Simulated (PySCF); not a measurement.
# C₂H₂O: NMR shifts, electronic excitations and K edges in gas and solvents, part 2 of 2

PySCF 2.14.0. Atoms count from 0. The steps go on from the part before.

## Step 7: Ultraviolet spectrum: CAM-B3LYP/def2-SVPD

The job: settings as JSON, then the geometry in Å.

```
{"job": {"kind": "uv", "xc": "CAM-B3LYP", "basis": "def2-SVPD", "dynamic": true, "nstates": 6, "ntriplets": 0}, "charge": 0, "multiplicity": 1}
C     -0.644410    -0.063455     0.235460
C      0.599605    -0.076030    -0.189662
O      1.697016    -0.086181    -0.567075
H     -1.241505    -0.973467     0.180368
H     -1.062242     0.857859     0.641839
```

Method: TDDFT CAM-B3LYP/def2-SVPD, vertical, gas phase, core orbitals frozen in the response.

The log of the run:

```text
coarse grid: 4504 points
cycle   1  E = -152.3068689298  dE =  4.540e-01  |g| = 6.379e-01  |ddm| = 2.827e+00
cycle   2  E = -152.1730149383  dE =  1.339e-01  |g| = 1.099e+00  |ddm| = 1.196e+00
cycle   3  E = -152.3878764788  dE = -2.149e-01  |g| = 1.071e-01  |ddm| = 7.688e-01
cycle   4  E = -152.3903509564  dE = -2.474e-03  |g| = 3.507e-02  |ddm| = 1.278e-01
cycle   5  E = -152.3906661005  dE = -3.151e-04  |g| = 6.182e-03  |ddm| = 4.170e-02
cycle   6  E = -152.3906785577  dE = -1.246e-05  |g| = 1.798e-03  |ddm| = 9.862e-03
cycle   7  E = -152.3906799388  dE = -1.381e-06  |g| = 5.284e-04  |ddm| = 2.846e-03
final grid: 44368 points
cycle   8  E = -152.4259427751  dE = -9.212e-06  |g| = 2.695e-03  |ddm| = 2.990e-02
cycle   9  E = -152.4259404645  dE =  2.311e-06  |g| = 4.520e-03  |ddm| = 5.336e-03
cycle  10  E = -152.4259443288  dE = -3.864e-06  |g| = 2.746e-04  |ddm| = 3.090e-03
cycle  11  E = -152.4259443478  dE = -1.901e-08  |g| = 6.527e-05  |ddm| = 3.950e-04
cycle  12  E = -152.4259443493  dE = -1.489e-09  |g| = 1.299e-05  |ddm| = 1.329e-04
cycle  13  E = -152.4259443494  dE = -7.660e-11  |g| = 5.971e-06  |ddm| = 2.598e-05
converged SCF energy = -152.4259443494

Static polarisability (au): isotropic 27.991, principal 20.924 21.472 41.578

Singlet excitations
state   eV       nm        f      main configurations
  1   3.8412    322.8   0.00000   H->L 0.99
  2   6.3259    196.0   0.02968   H->L+1 0.98
  3   7.6532    162.0   0.15006   H->L+3 0.80, H-1->L 0.19
  4   7.7829    159.3   0.00915   H->L+2 0.96
  5   8.4701    146.4   0.00000   H->L+4 0.93
  6   8.9867    138.0   0.04412   H->L+5 0.86, H-1->L 0.10
```

It took 8.2 s on 1 thread of Intel Xeon at 2.50GHz, shared host; peak memory 0.35 GiB.

Frontier orbitals and where they lie:

```csv
orbital,eV,atoms
HOMO−3,-15.40,"O2 30 %, C0 26 %, C1 25 %"
HOMO−2,-14.59,"O2 60 %, C1 32 %, C0 8 %"
HOMO−1,-13.05,"O2 38 %, C0 25 %, C1 16 %"
HOMO,-8.53,"C0 44 %, C1 24 %, O2 23 %"
LUMO,0.16,"C1 39 %, O2 32 %, C0 17 %"
LUMO+1,1.25,"C1 40 %, C0 32 %, O2 10 %"
LUMO+2,2.31,"O2 28 %, C0 19 %, C1 19 %"
```

With each of the 6 states as a Gaussian band of 0.4 eV half-width at 1/e, the curve within the window shown has maxima at 196 nm (ε 1,200), 162 nm (ε 6,400), 138 nm (ε 1,800) L/(mol cm). Beyond the last state computed it falls off for lack of states. The curve at chosen wavelengths:

nm, ε (L/mol/cm) and a bar:
```
      134       1018 #####
      144        859 ####
      154       2206 ###########
      164       6179 ##############################
      174       1263 ######
      184        418 ##
      194       1153 ######
      204        855 ####
      214        223 #
      224         27 
      234          2 
      244          0 
      254          0 
      263          0 
      273          0 
      283          0 
      293          0 
      303          0 
      313          0 
      323          0 
      333          0 
      343          0 
      353          0 
      363          0 
      373          0 
      383          0
```

Further results of this job:

```csv
property,computed,measured
dipole moment (D),1.59,1.42
polarisability (Å³),4.15,4.40
HOMO–LUMO gap (eV),8.69,–
−ε(HOMO) (eV),8.53,–
C6 with itself (au),320,–
```

Measured: gas; NIST CCCBDB Release 22 (SRD 101), experimental dipoles; gas; NIST CCCBDB Release 22 (SRD 101), experimental polarizabilities.

Measured excitation energies, for comparison:

```csv
state,eV,kind
1A_2(pi->pi*),3.70,band maximum or as reported
3A_2(n->pi*),3.80,band maximum or as reported
3B_1(n->3s),5.80,band maximum or as reported
1B_1(n->3s),5.86,band maximum or as reported
```

Sources: gas; Loos, Scemama, Blondel, Garniron, Caffarel, Jacquemin (2018), arXiv:1807.02045, literature column.

## Step 8: Excited states and response: CAM-B3LYP/def2-SVPD in acetone

The job: settings as JSON, then the geometry in Å.

```
{"job": {"kind": "uv", "xc": "CAM-B3LYP", "basis": "def2-SVPD", "solvent": "acetone", "nstates": 6, "ntriplets": 0}, "charge": 0, "multiplicity": 1}
C     -0.644410    -0.063455     0.235460
C      0.599605    -0.076030    -0.189662
O      1.697016    -0.086181    -0.567075
H     -1.241505    -0.973467     0.180368
H     -1.062242     0.857859     0.641839
```

With the program's defaults for keys left out, this is: TDDFT CAM-B3LYP/def2-SVPD, vertical, IEF-PCM acetone (non-equilibrium linear response), core orbitals frozen in the response.

The log of the run:

```text
coarse grid: 4504 points
cycle   1  E = -152.3170319544  dE =  4.440e-01  |g| = 6.186e-01  |ddm| = 2.823e+00
cycle   2  E = -152.2236604343  dE =  9.337e-02  |g| = 9.780e-01  |ddm| = 1.158e+00
cycle   3  E = -152.3928603590  dE = -1.692e-01  |g| = 8.519e-02  |ddm| = 7.206e-01
cycle   4  E = -152.3943909303  dE = -1.531e-03  |g| = 2.889e-02  |ddm| = 1.044e-01
cycle   5  E = -152.3946062369  dE = -2.153e-04  |g| = 4.915e-03  |ddm| = 3.435e-02
cycle   6  E = -152.3946147068  dE = -8.470e-06  |g| = 1.395e-03  |ddm| = 8.196e-03
final grid: 44368 points
cycle   7  E = -152.4298628607  dE = -9.232e-06  |g| = 2.684e-03  |ddm| = 3.051e-02
cycle   8  E = -152.4298608524  dE =  2.008e-06  |g| = 4.385e-03  |ddm| = 4.885e-03
cycle   9  E = -152.4298643423  dE = -3.490e-06  |g| = 1.033e-04  |ddm| = 2.938e-03
cycle  10  E = -152.4298643504  dE = -8.176e-09  |g| = 7.197e-05  |ddm| = 3.296e-04
cycle  11  E = -152.4298643518  dE = -1.414e-09  |g| = 1.582e-05  |ddm| = 8.823e-05
cycle  12  E = -152.4298643520  dE = -2.020e-10  |g| = 5.048e-06  |ddm| = 3.682e-05
converged SCF energy = -152.4298643520

Static polarisability (au): isotropic 35.784, principal 26.223 26.291 54.837

Singlet excitations
state   eV       nm        f      main configurations
  1   3.8722    320.2   0.00000   H->L 0.99
  2   6.3578    195.0   0.03463   H->L+1 0.97
  3   7.5513    164.2   0.20913   H->L+3 0.84, H-1->L 0.14
  4   7.8416    158.1   0.02199   H->L+2 0.96
  5   8.5102    145.7   0.00000   H->L+4 0.95
  6   8.7726    141.3   0.03729   H->L+5 0.85, H-1->L 0.12
```

Run time: 6.8 s. Hardware: 1 thread of Intel Xeon at 2.50GHz, shared host; peak memory 0.36 GiB.

In short: HOMO -8.43 eV, LUMO 0.32 eV; lowest singlet 3.87 eV.

## Step 9: Excited states and response: CAM-B3LYP/def2-SVPD in chloroform

The job: settings as JSON, then the geometry in Å.

```
{"job": {"kind": "uv", "xc": "CAM-B3LYP", "basis": "def2-SVPD", "solvent": "chloroform", "nstates": 6, "ntriplets": 0}, "charge": 0, "multiplicity": 1}
C     -0.644410    -0.063455     0.235460
C      0.599605    -0.076030    -0.189662
O      1.697016    -0.086181    -0.567075
H     -1.241505    -0.973467     0.180368
H     -1.062242     0.857859     0.641839
```

Level: TDDFT CAM-B3LYP/def2-SVPD, vertical, IEF-PCM chloroform (non-equilibrium linear response), core orbitals frozen in the response.

The log of the run:

```text
coarse grid: 4504 points
cycle   1  E = -152.3147405143  dE =  4.462e-01  |g| = 6.227e-01  |ddm| = 2.824e+00
cycle   2  E = -152.2140293276  dE =  1.007e-01  |g| = 1.002e+00  |ddm| = 1.164e+00
cycle   3  E = -152.3917009336  dE = -1.777e-01  |g| = 8.914e-02  |ddm| = 7.290e-01
cycle   4  E = -152.3933856092  dE = -1.685e-03  |g| = 3.007e-02  |ddm| = 1.087e-01
cycle   5  E = -152.3936175237  dE = -2.319e-04  |g| = 5.150e-03  |ddm| = 3.547e-02
cycle   6  E = -152.3936266442  dE = -9.120e-06  |g| = 1.478e-03  |ddm| = 8.513e-03
final grid: 44368 points
cycle   7  E = -152.4288787906  dE = -9.240e-06  |g| = 2.716e-03  |ddm| = 3.048e-02
cycle   8  E = -152.4288766408  dE =  2.150e-06  |g| = 4.487e-03  |ddm| = 4.928e-03
cycle   9  E = -152.4288803007  dE = -3.660e-06  |g| = 1.007e-04  |ddm| = 2.990e-03
cycle  10  E = -152.4288803095  dE = -8.805e-09  |g| = 6.492e-05  |ddm| = 3.292e-04
cycle  11  E = -152.4288803107  dE = -1.199e-09  |g| = 1.849e-05  |ddm| = 8.698e-05
cycle  12  E = -152.4288803110  dE = -2.247e-10  |g| = 4.857e-06  |ddm| = 3.786e-05
converged SCF energy = -152.4288803110

Static polarisability (au): isotropic 33.675, principal 24.705 24.889 51.432

Singlet excitations
state   eV       nm        f      main configurations
  1   3.8613    321.1   0.00000   H->L 0.99
  2   6.3410    195.5   0.03599   H->L+1 0.98
  3   7.5411    164.4   0.22081   H->L+3 0.84, H-1->L 0.14
  4   7.8249    158.4   0.01873   H->L+2 0.96
  5   8.5035    145.8   0.00000   H->L+4 0.95
  6   8.8171    140.6   0.04467   H->L+5 0.84, H-1->L 0.12
```

Run time: 6.8 s. Hardware: 1 thread of Intel Xeon at 2.50GHz, shared host; peak memory 0.36 GiB.

This run: HOMO -8.44 eV, LUMO 0.28 eV; lowest singlet 3.86 eV.

## Step 10: K-edge absorption: BHandHLYP/aug-pcX-1+pcseg-1

The job: settings as JSON, then the geometry in Å.

```
{"job": {"kind": "xas", "xc": "BHandHLYP", "basis": {"default": "aug-pcX-1", "H": "pcseg-1"}}, "charge": 0, "multiplicity": 1}
C     -0.644410    -0.063455     0.235460
C      0.599605    -0.076030    -0.189662
O      1.697016    -0.086181    -0.567075
H     -1.241505    -0.973467     0.180368
H     -1.062242     0.857859     0.641839
```

Level: core-valence-separated TDA BHandHLYP/aug-pcX-1 H:pcseg-1, K edges, non-relativistic, gas phase.

The log of the run:

```text
coarse grid: 4504 points
cycle   1  E = -152.3986869351  dE =  4.736e-01  |g| = 6.094e-01  |ddm| = 2.462e+00
cycle   2  E = -152.3164659531  dE =  8.222e-02  |g| = 9.481e-01  |ddm| = 8.450e-01
cycle   3  E = -152.4701582546  dE = -1.537e-01  |g| = 9.150e-02  |ddm| = 5.238e-01
cycle   4  E = -152.4717702382  dE = -1.612e-03  |g| = 3.673e-02  |ddm| = 8.094e-02
cycle   5  E = -152.4721206764  dE = -3.504e-04  |g| = 5.926e-03  |ddm| = 3.774e-02
cycle   6  E = -152.4721324734  dE = -1.180e-05  |g| = 1.709e-03  |ddm| = 6.880e-03
cycle   7  E = -152.4721339876  dE = -1.514e-06  |g| = 6.461e-04  |ddm| = 2.374e-03
final grid: 44368 points
cycle   8  E = -152.4958475995  dE = -3.839e-05  |g| = 2.528e-03  |ddm| = 1.235e-02
cycle   9  E = -152.4958467124  dE =  8.872e-07  |g| = 3.262e-03  |ddm| = 3.234e-03
cycle  10  E = -152.4958486424  dE = -1.930e-06  |g| = 4.725e-04  |ddm| = 1.928e-03
cycle  11  E = -152.4958486821  dE = -3.978e-08  |g| = 1.309e-04  |ddm| = 3.406e-04
cycle  12  E = -152.4958486863  dE = -4.203e-09  |g| = 2.152e-05  |ddm| = 1.034e-04
cycle  13  E = -152.4958486866  dE = -2.883e-10  |g| = 6.227e-06  |ddm| = 4.619e-05
converged SCF energy = -152.4958486866

C K edge
   eV          f      from atoms
  283.799   0.07003   C1 C0
  283.846   0.01589   C0 C1
  284.868   0.04431   C0
  285.694   0.00125   C0
  286.731   0.08267   C1
  286.747   0.02626   C0
  287.016   0.01365   C0
  287.397   0.01188   C0
  288.183   0.00913   C0
  288.824   0.00230   C0
  289.048   0.00221   C0
  289.068   0.00190   C0

O K edge
   eV          f      from atoms
  530.274   0.04813   O2
  534.112   0.03086   O2
  534.996   0.00181   O2
  536.579   0.00378   O2
  536.725   0.00077   O2
  536.973   0.00178   O2
  537.711   0.00359   O2
  537.992   0.00085   O2
```

Wall time 6.5 s (1 thread of Intel Xeon at 2.50GHz, shared host); peak memory 0.38 GiB.

## Step 11: Comparing the runs: NMR shifts

Shifts (ppm), means over like atoms, with basis size and wall time:

```csv
run,C1,C0,H3,O2,functions,time
PBE0/pcSseg-1 in acetone,200.9,1.3,2.87,362.6,61,7.3 s
PBE0/pcSseg-1 in chloroform,200.3,1.2,2.77,364.8,61,4.3 s
WP04/pcSseg-1 in chloroform,208.0,4.9,2.87,358.5,61,4.7 s
wB97X-D/pcSseg-1 in chloroform,202.7,2.1,2.79,364.7,61,5.7 s
```

## Step 12: Side by side: electronic excitations

Excitations and ground-state properties, with basis size and wall time:

```csv
run,lowest singlet (eV),brightest (eV),f,gap (eV),α (Å³),μ (D),functions,time
CAM-B3LYP/def2-SVPD,3.84,7.65,0.150,8.69,4.15,1.59,79,8.2 s
CAM-B3LYP/def2-SVPD in acetone,3.87,7.55,0.209,8.74,5.30,2.07,79,6.8 s
CAM-B3LYP/def2-SVPD in chloroform,3.86,7.54,0.221,8.73,4.99,1.95,79,6.8 s
```

The continuum's effect on the ground state:

```csv
solvent,ε,polarisation energy (Eh),μ (D)
chloroform,4.71,-0.0032,1.95
acetone,20.49,-0.0045,2.07
```

## Step 13: Outcome

This closing draws on all 2 parts.

```
                                                                       quantity                                                  value
                                                                    point group                                                    C2v
                                           rotational constants (main isotopes)                                278.67, 10.28, 9.91 GHz
                                ¹³C shifts against TMS (PBE0/pcSseg-1, acetone)                                         200.9, 1.3 ppm
¹H shifts against TMS (PBE0/pcSseg-1, acetone, means over atoms taken as alike)                                               2.87 ppm
                                ¹⁷O shifts against H2O (PBE0/pcSseg-1, acetone)                                              362.6 ppm
                                           lowest singlet (CAM-B3LYP/def2-SVPD)                            3.84 eV (323 nm), f = 0.000
                                       brightest single state of those computed                            state 3, 7.65 eV, f = 0.150
                                                                       C K edge  first line 283.80 eV, strongest 286.73 eV (f = 0.083)
                                                                       O K edge  first line 530.27 eV, strongest 530.27 eV (f = 0.048)
                                  range of the shift of O2 (PBE0/pcSseg-1 runs)                                     362.6 to 364.8 ppm
                                                    range of the lowest singlet                                        3.84 to 3.87 eV
```

**Reading.** Relaxing lowered the energy by 0.147 eV in 3 steps; the close pair that moved most is C0–C1, from 1.265 to 1.315 Å. No frequency check was run at this level, so the end point may be a saddle. At the O edge the strongest single line lifts a 1s electron of O2 into LUMO (weight 0.92), and it is the first line. Absolute edge energies from this method are off by several eV; spacings are better. The lowest singlet runs from 3.84 eV (CAM-B3LYP/def2-SVPD) to 3.87 eV (CAM-B3LYP/def2-SVPD in acetone), while the orbital gap spans 8.69 to 8.74 eV. The continuum holds electrostatics alone: no hydrogen bonds to the solvent, and the gas-phase geometry is kept.
